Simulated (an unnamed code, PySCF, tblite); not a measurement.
# How well does each level of theory give the band gap of cubic BN?

Reference value: 6.2 eV (measured, 300 K, no zero-point or thermal correction; as tabulated in arXiv:1206.3780).

| level (code) | value (eV) | cell (Å³/atom) |
|---|---|---|
| GFN2-xTB (tblite) | 6.67 | 6.04 |
| LDA (unnamed code) | 4.36 (indirect) | 5.91 |
| BLYP (unnamed code) | … | 5.91 |
| PBE (unnamed code) | 4.47 (indirect) | 5.91 |
| PBEsol-D3(BJ) (unnamed code) | … | 5.80 |
| r²SCAN-D4 (unnamed code) | … | 5.85 |
| r²SCAN+rVV10 (unnamed code) | … | 5.86 |
| PBE0 (unnamed code) | 6.55 (indirect) | 5.91 |
| r²SCAN0 (unnamed code) | 6.88 (indirect) | 5.91 |
| Hartree–Fock (unnamed code) | 13.72 (indirect) | 5.91 |
| G0W0@Hartree–Fock (PySCF) | 8.20 ± 0.1 | 5.91 |
| G0W0@PBE0 (PySCF) | 6.85 ± 0.1 | 5.91 |

What belongs in the gaps?


- BLYP (unnamed code), value (eV): 4.87 (indirect)
- PBEsol-D3(BJ) (unnamed code), value (eV): 4.31 (indirect)
- r²SCAN-D4 (unnamed code), value (eV): 5.01 (indirect)
- r²SCAN+rVV10 (unnamed code), value (eV): 4.96 (indirect)

Differences against the reference: GFN2-xTB +0.47 eV, LDA -1.84 eV, BLYP -1.33 eV, PBE -1.73 eV, PBEsol-D3(BJ) -1.89 eV, r²SCAN-D4 -1.19 eV, r²SCAN+rVV10 -1.24 eV, PBE0 +0.35 eV, r²SCAN0 +0.68 eV, Hartree–Fock +7.52 eV, G0W0@Hartree–Fock +2.00 eV, G0W0@PBE0 +0.65 eV.

Leaving aside GFN2-xTB (doubt noted below): Once the reference is moved by up to 0.43 eV (a margin picked here for doubts on the reference and the settings, and for temperature and zero-point motion) and values within 0.03 eV count as equal, the nearest can be PBE0 (+0.35 eV) or r²SCAN-D4 (-1.19 eV). Among them Hartree–Fock (+7.52 eV) misses by most.

Semilocal Kohn–Sham gaps run low as a rule, and all computed gaps are for a static lattice, while measured ones hold electron–phonon shifts unless said otherwise.  A ± on a computed value is a rough bar: the spread of its extrapolation, a floor set from checks against published values, or a statistical error. GFN2-xTB: the gap is read on the k mesh or supercell of the run alone and can be too large. GFN2-xTB: the method was fitted mainly to molecules. Values are at the measured cell; GFN2-xTB at the level's own relaxed cell; PBEsol-D3(BJ) at the level's own relaxed cell; r²SCAN-D4 at the level's own equilibrium cell; r²SCAN+rVV10 at the level's own relaxed cell. Cutoffs and k meshes differ between the levels. The unnamed code's density-functional and Hartree–Fock values are scalar-relativistic unless marked +SOC, with PAW data made under PBE.

Differences are worked out from the printed values.
